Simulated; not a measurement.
# BN₂ (quartet): wB97M-V, B2PLYP, RPA-PBE over vertical spin and charge gaps and displaced geometries, cc-pVDZ

Aim: run BN₂ (quartet) with these functionals over vertical spin and charge gaps and displaced geometries, and hold them against the top wave-function level at the same points.

The runs use an electronic-structure code, Gaussian basis; cc-pVDZ, all electrons in the functionals, frozen cores in the correlation of double hybrids and RPA.

To be run: wB97M-V, B2PLYP, RPA-PBE, at charge 0, quartet; charge 0, doublet; charge 0, sextet; charge 1, triplet; charge 1, quintet; displaced geometry v1; displaced geometry v2.

36 further runs of the same task are left out: 12 for a known fault of the program, 12 that didn't finish, 12 set aside as unsound or not needed.

**1. The system**

The geometry is a PBE0/def2-TZVP stationary point (not a proven minimum).

3 atoms, charge 0, spin multiplicity 4.

Atoms are counted from 1 here; the program's logs count them from 0.

Bond lengths: B1–N2 1.314 Å, N2–N3 1.170 Å. Angles: B1–N2–N3 180.0°.

No dispersion term is added; wB97M-V holds VV10 nonlocal correlation.

The geometry shown and the zero of energy belong to the point charge 0, quartet. The yardstick, UCCSDT(Q), and other wave-function levels (R restricted, U unrestricted, valence and pair active spaces) come from earlier runs.

**2. wB97M-V, charge 0, quartet**

Contents of in.yaml:

```yaml
crystal:
  periodic: [false, false, false]
  atoms:
    - {symbol: B, position_ang: [0.000000, 0.000000, 1.266000]}
    - {symbol: N, position_ang: [0.000000, 0.000000, -0.048200]}
    - {symbol: N, position_ang: [0.000000, 0.000000, -1.217800]}
basis:
  gaussian: {orbitals: cc-pVDZ}
magnetization: {spin_polarized: true, initial_magnetization: 3}
hamiltonian: {xc: {name: wB97M-V}}
output: {orbitals: {seedname: orbitals}}
```

Launch:

```console
$ dft run in.yaml --threads 1 --pin off --events-out ev --progress --plain --max-ram 2393MiB
```

The program printed (excerpt; [...] marks lines left out):

```text
Functional definition: wB97M-V
  name "wB97M-V"
  cite "Mardirossian & Head-Gordon, J. Chem. Phys. 144, 214110 (2016) doi:10.1063/1.4952647"
  cite "Becke, J. Chem. Phys. 107, 8554 (1997) doi:10.1063/1.475007"
  cite "Vydrov & Van Voorhis, J. Chem. Phys. 133, 244103 (2010) doi:10.1063/1.3521275"
  # Of w^i u^j: cxij and so on, Table III.
[...]
  gx(w, u) = 1 - cx + cx01*u + cx10*w
  gss(w, u) = css00 + css04*u^4 + css10*w + css20*w^2 + css43*w^4*u^3
  gos(w, u) = cos00 + cos10*w + (cos20 + cos21*u)*w^2 + (cos60 + cos61*u)*w^6
[...]
      + integral(e_c_pw_mod_opposite_spin*gos(b97_w_opposite, b97_u_opposite)) + vv10(b, c)
409 factors; integrals over basis functions are off by at most 1.0e-3 eV
106 factors; integrals over basis functions are off by at most 1.7e-5 eV
[...]
mean field -3650.67191241 eV, -134.1597182666 hartree, gradient 2.8e-5 eV, S^2 3.791138; 0 other end points of the search recorded, 0 dependent functions left out
reference -3650.67193772 eV, -134.1597191968 hartree; 11, 8 occupied and 31, 34 virtual orbitals, 409 factors
Total energy: -3650.67193772 eV, -134.1597191968 hartree
```

Run time: 6 s. Hardware: 1 thread of AMD EPYC, shared host.

From the report: ⟨S²⟩ of the determinant 3.791 (pure quartet: 3.75).

**3. wB97M-V, charge 0, doublet**

in.yaml, as its differences from that of step 2:

```diff
@@ -8,3 +8,3 @@
   gaussian: {orbitals: cc-pVDZ}
-magnetization: {spin_polarized: true, initial_magnetization: 3}
+magnetization: {spin_polarized: true, initial_magnetization: 1}
 hamiltonian: {xc: {name: wB97M-V}}
```

The command is unchanged.

The program printed (excerpt; [...] marks lines left out):

```text
Functional definition: wB97M-V
  name "wB97M-V"
  cite "Mardirossian & Head-Gordon, J. Chem. Phys. 144, 214110 (2016) doi:10.1063/1.4952647"
  cite "Becke, J. Chem. Phys. 107, 8554 (1997) doi:10.1063/1.475007"
  cite "Vydrov & Van Voorhis, J. Chem. Phys. 133, 244103 (2010) doi:10.1063/1.3521275"
  # Of w^i u^j: cxij and so on, Table III.
[...]
  gx(w, u) = 1 - cx + cx01*u + cx10*w
  gss(w, u) = css00 + css04*u^4 + css10*w + css20*w^2 + css43*w^4*u^3
  gos(w, u) = cos00 + cos10*w + (cos20 + cos21*u)*w^2 + (cos60 + cos61*u)*w^6
[...]
      + integral(e_c_pw_mod_opposite_spin*gos(b97_w_opposite, b97_u_opposite)) + vv10(b, c)
409 factors; integrals over basis functions are off by at most 1.0e-3 eV
106 factors; integrals over basis functions are off by at most 1.7e-5 eV
[...]
mean field -3650.71584230 eV, -134.1613326606 hartree, gradient 6.3e-6 eV, S^2 0.755903; 1 other end points of the search recorded, 0 dependent functions left out
reference -3650.71586702 eV, -134.1613335687 hartree; 10, 9 occupied and 32, 33 virtual orbitals, 409 factors
Total energy: -3650.71586702 eV, -134.1613335687 hartree
```

It took 10 s on 1 thread of AMD EPYC, shared host.

From the report: ⟨S²⟩ of the determinant 0.756 (pure doublet: 0.75).

From charge 0, quartet: -0.044 eV.

**4. wB97M-V, charge 0, sextet**

in.yaml, as its differences from that of step 3:

```diff
@@ -8,3 +8,3 @@
   gaussian: {orbitals: cc-pVDZ}
-magnetization: {spin_polarized: true, initial_magnetization: 1}
+magnetization: {spin_polarized: true, initial_magnetization: 5}
 hamiltonian: {xc: {name: wB97M-V}}
```

Launched as before.

The program printed (excerpt; [...] marks lines left out):

```text
Functional definition: wB97M-V
  name "wB97M-V"
  cite "Mardirossian & Head-Gordon, J. Chem. Phys. 144, 214110 (2016) doi:10.1063/1.4952647"
  cite "Becke, J. Chem. Phys. 107, 8554 (1997) doi:10.1063/1.475007"
  cite "Vydrov & Van Voorhis, J. Chem. Phys. 133, 244103 (2010) doi:10.1063/1.3521275"
  # Of w^i u^j: cxij and so on, Table III.
[...]
  gx(w, u) = 1 - cx + cx01*u + cx10*w
  gss(w, u) = css00 + css04*u^4 + css10*w + css20*w^2 + css43*w^4*u^3
  gos(w, u) = cos00 + cos10*w + (cos20 + cos21*u)*w^2 + (cos60 + cos61*u)*w^6
[...]
      + integral(e_c_pw_mod_opposite_spin*gos(b97_w_opposite, b97_u_opposite)) + vv10(b, c)
409 factors; integrals over basis functions are off by at most 1.0e-3 eV
106 factors; integrals over basis functions are off by at most 1.7e-5 eV
[...]
mean field -3641.55300790 eV, -133.8246047072 hartree, gradient 2.0e-5 eV, S^2 8.760666; 4 other end points of the search recorded, 0 dependent functions left out
reference -3641.55303168 eV, -133.8246055811 hartree; 12, 7 occupied and 30, 35 virtual orbitals, 409 factors
Total energy: -3641.55303168 eV, -133.8246055811 hartree
```

It took 27 s on 1 thread of AMD EPYC, shared host.

From the report: ⟨S²⟩ of the determinant 8.761 (pure sextet: 8.75).

From charge 0, quartet: +9.119 eV.

**5. wB97M-V, charge 1, triplet**

in.yaml, as its differences from that of step 4:

```diff
@@ -8,3 +8,4 @@
   gaussian: {orbitals: cc-pVDZ}
-magnetization: {spin_polarized: true, initial_magnetization: 5}
+total_charge: 1
+magnetization: {spin_polarized: true, initial_magnetization: 2}
 hamiltonian: {xc: {name: wB97M-V}}
```

The command is unchanged.

The program printed (excerpt; [...] marks lines left out):

```text
Functional definition: wB97M-V
  name "wB97M-V"
  cite "Mardirossian & Head-Gordon, J. Chem. Phys. 144, 214110 (2016) doi:10.1063/1.4952647"
  cite "Becke, J. Chem. Phys. 107, 8554 (1997) doi:10.1063/1.475007"
  cite "Vydrov & Van Voorhis, J. Chem. Phys. 133, 244103 (2010) doi:10.1063/1.3521275"
  # Of w^i u^j: cxij and so on, Table III.
[...]
  gx(w, u) = 1 - cx + cx01*u + cx10*w
  gss(w, u) = css00 + css04*u^4 + css10*w + css20*w^2 + css43*w^4*u^3
  gos(w, u) = cos00 + cos10*w + (cos20 + cos21*u)*w^2 + (cos60 + cos61*u)*w^6
[...]
      + integral(e_c_pw_mod_opposite_spin*gos(b97_w_opposite, b97_u_opposite)) + vv10(b, c)
409 factors; integrals over basis functions are off by at most 1.0e-3 eV
106 factors; integrals over basis functions are off by at most 1.7e-5 eV
[...]
mean field -3641.33508420 eV, -133.8165961588 hartree, gradient 2.9e-5 eV, S^2 2.016245; 2 other end points of the search recorded, 0 dependent functions left out
reference -3641.33510945 eV, -133.8165970867 hartree; 10, 8 occupied and 32, 34 virtual orbitals, 409 factors
Total energy: -3641.33510945 eV, -133.8165970867 hartree
```

Run time: 12 s. Hardware: 1 thread of AMD EPYC, shared host.

From the report: ⟨S²⟩ of the determinant 2.016 (pure triplet: 2.00).

From charge 0, quartet: +9.337 eV.

**6. wB97M-V, charge 1, quintet**

in.yaml, as its differences from that of step 5:

```diff
@@ -9,4 +9,4 @@
 total_charge: 1
-magnetization: {spin_polarized: true, initial_magnetization: 2}
+magnetization: {spin_polarized: true, initial_magnetization: 4}
 hamiltonian: {xc: {name: wB97M-V}}
-output: {orbitals: {seedname: orbitals}}
+output: {forces: true, orbitals: {seedname: orbitals}}
```

Same command.

The program printed (excerpt; [...] marks lines left out):

```text
Functional definition: wB97M-V
  name "wB97M-V"
  cite "Mardirossian & Head-Gordon, J. Chem. Phys. 144, 214110 (2016) doi:10.1063/1.4952647"
  cite "Becke, J. Chem. Phys. 107, 8554 (1997) doi:10.1063/1.475007"
  cite "Vydrov & Van Voorhis, J. Chem. Phys. 133, 244103 (2010) doi:10.1063/1.3521275"
  # Of w^i u^j: cxij and so on, Table III.
[...]
  gx(w, u) = 1 - cx + cx01*u + cx10*w
  gss(w, u) = css00 + css04*u^4 + css10*w + css20*w^2 + css43*w^4*u^3
  gos(w, u) = cos00 + cos10*w + (cos20 + cos21*u)*w^2 + (cos60 + cos61*u)*w^6
[...]
      + integral(e_c_pw_mod_opposite_spin*gos(b97_w_opposite, b97_u_opposite)) + vv10(b, c)
409 factors; integrals over basis functions are off by at most 1.0e-3 eV
106 factors; integrals over basis functions are off by at most 1.7e-5 eV
[...]
mean field -3636.38233138 eV, -133.6345858496 hartree, gradient 2.4e-5 eV, S^2 6.029088; 1 other end points of the search recorded, 0 dependent functions left out
[...]
reference -3636.38235673 eV, -133.6345867815 hartree; 11, 7 occupied and 31, 35 virtual orbitals, 409 factors
Total energy: -3636.38235673 eV, -133.6345867815 hartree
Atom 0 at     0.000000     0.000000     1.266000 Å, force    -0.000000    -0.000000    -0.159332 eV/Å
Atom 1 at     0.000000     0.000000    -0.048200 Å, force    -0.000000     0.000000     3.202261 eV/Å
Atom 2 at     0.000000     0.000000    -1.217800 Å, force     0.000000    -0.000000    -3.042928 eV/Å
Dipole moment:    -0.000000     0.000000     0.170678 e Å
```

Wall time 9.5 s (1 thread of AMD EPYC, shared host).

From the report: ⟨S²⟩ of the determinant 6.029 (pure quintet: 6.00).

From charge 0, quartet: +14.290 eV.

**7. wB97M-V, displaced geometry v1**

Contents of in.yaml:

```yaml
crystal:
  periodic: [false, false, false]
  atoms:
    - {symbol: B, position_ang: [-0.015433, -0.009008, 1.287640]}
    - {symbol: N, position_ang: [-0.016266, -0.025151, -0.037713]}
    - {symbol: N, position_ang: [0.031698, 0.034159, -1.249927]}
basis:
  gaussian: {orbitals: cc-pVDZ}
magnetization: {spin_polarized: true, initial_magnetization: 3}
hamiltonian: {xc: {name: wB97M-V}}
output: {orbitals: {seedname: orbitals}}
```

Same command.

The program printed (excerpt; [...] marks lines left out):

```text
Functional definition: wB97M-V
  name "wB97M-V"
  cite "Mardirossian & Head-Gordon, J. Chem. Phys. 144, 214110 (2016) doi:10.1063/1.4952647"
  cite "Becke, J. Chem. Phys. 107, 8554 (1997) doi:10.1063/1.475007"
  cite "Vydrov & Van Voorhis, J. Chem. Phys. 133, 244103 (2010) doi:10.1063/1.3521275"
  # Of w^i u^j: cxij and so on, Table III.
[...]
  gx(w, u) = 1 - cx + cx01*u + cx10*w
  gss(w, u) = css00 + css04*u^4 + css10*w + css20*w^2 + css43*w^4*u^3
  gos(w, u) = cos00 + cos10*w + (cos20 + cos21*u)*w^2 + (cos60 + cos61*u)*w^6
[...]
      + integral(e_c_pw_mod_opposite_spin*gos(b97_w_opposite, b97_u_opposite)) + vv10(b, c)
409 factors; integrals over basis functions are off by at most 1.0e-3 eV
106 factors; integrals over basis functions are off by at most 1.6e-5 eV
[...]
mean field -3650.63418910 eV, -134.1583319605 hartree, gradient 5.3e-5 eV, S^2 3.800119; 0 other end points of the search recorded, 0 dependent functions left out
reference -3650.63421448 eV, -134.1583328933 hartree; 11, 8 occupied and 31, 34 virtual orbitals, 409 factors
Total energy: -3650.63421448 eV, -134.1583328933 hartree
```

Run time: 5.5 s. Hardware: 1 thread of AMD EPYC, shared host.

From the report: ⟨S²⟩ of the determinant 3.800 (pure quartet: 3.75).

From charge 0, quartet: +0.038 eV.

**8. wB97M-V, displaced geometry v2**

Contents of in.yaml:

```yaml
crystal:
  periodic: [false, false, false]
  atoms:
    - {symbol: B, position_ang: [0.084376, 0.005225, 1.260998]}
    - {symbol: N, position_ang: [-0.080498, 0.013599, -0.041609]}
    - {symbol: N, position_ang: [-0.003878, -0.018825, -1.219389]}
basis:
  gaussian: {orbitals: cc-pVDZ}
magnetization: {spin_polarized: true, initial_magnetization: 3}
hamiltonian: {xc: {name: wB97M-V}}
output: {orbitals: {seedname: orbitals}}
```

The command is unchanged.

The program printed (excerpt; [...] marks lines left out):

```text
Functional definition: wB97M-V
  name "wB97M-V"
  cite "Mardirossian & Head-Gordon, J. Chem. Phys. 144, 214110 (2016) doi:10.1063/1.4952647"
  cite "Becke, J. Chem. Phys. 107, 8554 (1997) doi:10.1063/1.475007"
  cite "Vydrov & Van Voorhis, J. Chem. Phys. 133, 244103 (2010) doi:10.1063/1.3521275"
  # Of w^i u^j: cxij and so on, Table III.
[...]
  gx(w, u) = 1 - cx + cx01*u + cx10*w
  gss(w, u) = css00 + css04*u^4 + css10*w + css20*w^2 + css43*w^4*u^3
  gos(w, u) = cos00 + cos10*w + (cos20 + cos21*u)*w^2 + (cos60 + cos61*u)*w^6
[...]
      + integral(e_c_pw_mod_opposite_spin*gos(b97_w_opposite, b97_u_opposite)) + vv10(b, c)
409 factors; integrals over basis functions are off by at most 1.0e-3 eV
106 factors; integrals over basis functions are off by at most 1.5e-5 eV
[...]
mean field -3650.62729193 eV, -134.1580784945 hartree, gradient 2.3e-5 eV, S^2 3.793448; 0 other end points of the search recorded, 0 dependent functions left out
reference -3650.62731728 eV, -134.1580794259 hartree; 11, 8 occupied and 31, 34 virtual orbitals, 409 factors
Total energy: -3650.62731728 eV, -134.1580794259 hartree
```

Wall time 6.5 s (1 thread of AMD EPYC, shared host).

From the report: ⟨S²⟩ of the determinant 3.793 (pure quartet: 3.75).

From charge 0, quartet: +0.045 eV.

**9. B2PLYP, charge 0, quartet**

Contents of in.yaml:

```yaml
crystal:
  periodic: [false, false, false]
  atoms:
    - {symbol: B, position_ang: [0.000000, 0.000000, 1.266000]}
    - {symbol: N, position_ang: [0.000000, 0.000000, -0.048200]}
    - {symbol: N, position_ang: [0.000000, 0.000000, -1.217800]}
basis:
  gaussian: {orbitals: cc-pVDZ}
magnetization: {spin_polarized: true, initial_magnetization: 3}
hamiltonian: {xc: {name: B2PLYP}}
correlation: {electrons: outside_noble_gas}
```

Same command.

The program printed (excerpt; [...] marks lines left out):

```text
Functional definition: B2PLYP
  name "B2PLYP"
  cite "Grimme, J. Chem. Phys. 124, 034108 (2006) doi:10.1063/1.2148954"
  cite "Becke, Phys. Rev. A 38, 3098 (1988) doi:10.1103/PhysRevA.38.3098"
  cite "Lee, Yang & Parr, Phys. Rev. B 37, 785 (1988) doi:10.1103/PhysRevB.37.785"
[...]
409 factors; integrals over basis functions are off by at most 1.0e-3 eV
[...]
mean field -3645.34071585 eV, -133.9638004067 hartree, gradient 4.1e-6 eV, S^2 3.836396; 0 other end points of the search recorded, 0 dependent functions left out
3 core orbitals not correlated: weight in the atoms' cores, before any rotation towards them, 1.000 or more for the frozen orbitals, at most 0.000 for the correlated occupied ones
reference -3645.34080521 eV, -133.9638036909 hartree; 8, 5 occupied and 31, 34 virtual orbitals, 409 factors
second order -11.12040541 eV of doubles, -0.00000000 eV of singles
Total energy: -3648.34331467 eV, -134.0741438784 hartree
```

It took 2.4 s on 1 thread of AMD EPYC, shared host.

From the report: ⟨S²⟩ of the determinant 3.836 (pure quartet: 3.75).

**10. B2PLYP, charge 0, doublet**

in.yaml, as its differences from that of step 9:

```diff
@@ -8,3 +8,3 @@
   gaussian: {orbitals: cc-pVDZ}
-magnetization: {spin_polarized: true, initial_magnetization: 3}
+magnetization: {spin_polarized: true, initial_magnetization: 1}
 hamiltonian: {xc: {name: B2PLYP}}
```

Launched as before.

The program printed (excerpt; [...] marks lines left out):

```text
Functional definition: B2PLYP
  name "B2PLYP"
  cite "Grimme, J. Chem. Phys. 124, 034108 (2006) doi:10.1063/1.2148954"
  cite "Becke, Phys. Rev. A 38, 3098 (1988) doi:10.1103/PhysRevA.38.3098"
  cite "Lee, Yang & Parr, Phys. Rev. B 37, 785 (1988) doi:10.1103/PhysRevB.37.785"
[...]
409 factors; integrals over basis functions are off by at most 1.0e-3 eV
[...]
mean field -3645.05358318 eV, -133.9532484759 hartree, gradient 3.4e-6 eV, S^2 1.147885; 9 other end points of the search recorded, 0 dependent functions left out
3 core orbitals not correlated: weight in the atoms' cores, before any rotation towards them, 1.000 or more for the frozen orbitals, at most 0.000 for the correlated occupied ones
reference -3645.05367815 eV, -133.9532519659 hartree; 7, 6 occupied and 32, 33 virtual orbitals, 409 factors
second order -11.90065654 eV of doubles, -0.00000000 eV of singles
Total energy: -3648.26685542 eV, -134.0713340524 hartree
```

Wall time 15 s (1 thread of AMD EPYC, shared host).

From the report: ⟨S²⟩ of the determinant 1.148 (pure doublet: 0.75).

From charge 0, quartet: +0.076 eV.

**11. B2PLYP, charge 0, sextet**

in.yaml, as its differences from that of step 10:

```diff
@@ -8,3 +8,3 @@
   gaussian: {orbitals: cc-pVDZ}
-magnetization: {spin_polarized: true, initial_magnetization: 1}
+magnetization: {spin_polarized: true, initial_magnetization: 5}
 hamiltonian: {xc: {name: B2PLYP}}
```

Launched as before.

The program printed (excerpt; [...] marks lines left out):

```text
Functional definition: B2PLYP
  name "B2PLYP"
  cite "Grimme, J. Chem. Phys. 124, 034108 (2006) doi:10.1063/1.2148954"
  cite "Becke, Phys. Rev. A 38, 3098 (1988) doi:10.1103/PhysRevA.38.3098"
  cite "Lee, Yang & Parr, Phys. Rev. B 37, 785 (1988) doi:10.1103/PhysRevB.37.785"
[...]
409 factors; integrals over basis functions are off by at most 1.0e-3 eV
[...]
mean field -3637.02925945 eV, -133.6583600179 hartree, gradient 2.0e-6 eV, S^2 8.770821; 5 other end points of the search recorded, 0 dependent functions left out
3 core orbitals not correlated: weight in the atoms' cores, before any rotation towards them, 1.000 or more for the frozen orbitals, at most 0.000 for the correlated occupied ones
reference -3637.02936070 eV, -133.6583637386 hartree; 9, 4 occupied and 30, 35 virtual orbitals, 409 factors
second order -8.29605640 eV of doubles, -0.00000000 eV of singles
Total energy: -3639.26929592 eV, -133.7406798399 hartree
```

Run time: 7 s. Hardware: 1 thread of AMD EPYC, shared host.

From the report: ⟨S²⟩ of the determinant 8.771 (pure sextet: 8.75).

From charge 0, quartet: +9.074 eV.

**12. B2PLYP, charge 1, triplet**

in.yaml, as its differences from that of step 11:

```diff
@@ -8,3 +8,4 @@
   gaussian: {orbitals: cc-pVDZ}
-magnetization: {spin_polarized: true, initial_magnetization: 5}
+total_charge: 1
+magnetization: {spin_polarized: true, initial_magnetization: 2}
 hamiltonian: {xc: {name: B2PLYP}}
```

Launched as before.

The program printed (excerpt; [...] marks lines left out):

```text
Functional definition: B2PLYP
  name "B2PLYP"
  cite "Grimme, J. Chem. Phys. 124, 034108 (2006) doi:10.1063/1.2148954"
  cite "Becke, Phys. Rev. A 38, 3098 (1988) doi:10.1103/PhysRevA.38.3098"
  cite "Lee, Yang & Parr, Phys. Rev. B 37, 785 (1988) doi:10.1103/PhysRevB.37.785"
[...]
409 factors; integrals over basis functions are off by at most 1.0e-3 eV
[...]
mean field -3636.07646726 eV, -133.6233455507 hartree, gradient 3.4e-6 eV, S^2 2.037813; 2 other end points of the search recorded, 0 dependent functions left out
3 core orbitals not correlated: weight in the atoms' cores, before any rotation towards them, 1.000 or more for the frozen orbitals, at most 0.000 for the correlated occupied ones
reference -3636.07656354 eV, -133.6233490890 hartree; 7, 5 occupied and 32, 34 virtual orbitals, 409 factors
second order -11.08658473 eV of doubles, -0.00000000 eV of singles
Total energy: -3639.06994142 eV, -133.7333536970 hartree
```

Wall time 7 s (1 thread of AMD EPYC, shared host).

From the report: ⟨S²⟩ of the determinant 2.038 (pure triplet: 2.00).

From charge 0, quartet: +9.273 eV.

**13. B2PLYP, charge 1, quintet**

in.yaml, as its differences from that of step 12:

```diff
@@ -9,3 +9,3 @@
 total_charge: 1
-magnetization: {spin_polarized: true, initial_magnetization: 2}
+magnetization: {spin_polarized: true, initial_magnetization: 4}
 hamiltonian: {xc: {name: B2PLYP}}
```

Launched as before.

The program printed (excerpt; [...] marks lines left out):

```text
Functional definition: B2PLYP
  name "B2PLYP"
  cite "Grimme, J. Chem. Phys. 124, 034108 (2006) doi:10.1063/1.2148954"
  cite "Becke, Phys. Rev. A 38, 3098 (1988) doi:10.1103/PhysRevA.38.3098"
  cite "Lee, Yang & Parr, Phys. Rev. B 37, 785 (1988) doi:10.1103/PhysRevB.37.785"
[...]
409 factors; integrals over basis functions are off by at most 1.0e-3 eV
[...]
mean field -3631.55440676 eV, -133.4571628926 hartree, gradient 4.6e-6 eV, S^2 6.044003; 4 other end points of the search recorded, 0 dependent functions left out
3 core orbitals not correlated: weight in the atoms' cores, before any rotation towards them, 1.000 or more for the frozen orbitals, at most 0.000 for the correlated occupied ones
reference -3631.55450174 eV, -133.4571663829 hartree; 8, 4 occupied and 31, 35 virtual orbitals, 409 factors
second order -9.58915856 eV of doubles, -0.00000000 eV of singles
Total energy: -3634.14357455 eV, -133.5523130538 hartree
```

Run time: 6 s. Hardware: 1 thread of AMD EPYC, shared host.

From the report: ⟨S²⟩ of the determinant 6.044 (pure quintet: 6.00).

From charge 0, quartet: +14.200 eV.

(Continued in part 2 of 2.)
